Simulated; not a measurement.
A calculation on zinc-blende AgI (metastable phase) returned lattice constant a 6.747 Å, bulk modulus 20.8 GPa.

For reference: lattice constant a 6.499 Å (measured, temperature not stated, no zero-point or thermal correction; as tabulated in Jana et al. (2018), arXiv:1803.03840).

Task: Which level of theory produced these numbers?
(A) PBE
(B) PBE+SOC
(C) HSE06
(D) revPBE

Result: D, revPBE

The others give: PBE 6.628 Å, 26.0 GPa; HSE06 6.618 Å, 25.9 GPa; PBE+SOC 6.629 Å, 25.9 GPa.

Unless a cell is named, each level is at its own relaxed cell (HSE06 36.23, PBE 36.39, PBE+SOC 36.41, revPBE 38.39 Å³/atom).

Caveats: revPBE's cell is over a tenth larger in volume than the measured one of the same phase; this functional tends to make lattices too large, more so than PBE. The program's density-functional and Hartree–Fock values are scalar-relativistic unless marked +SOC, with PAW data made under PBE.
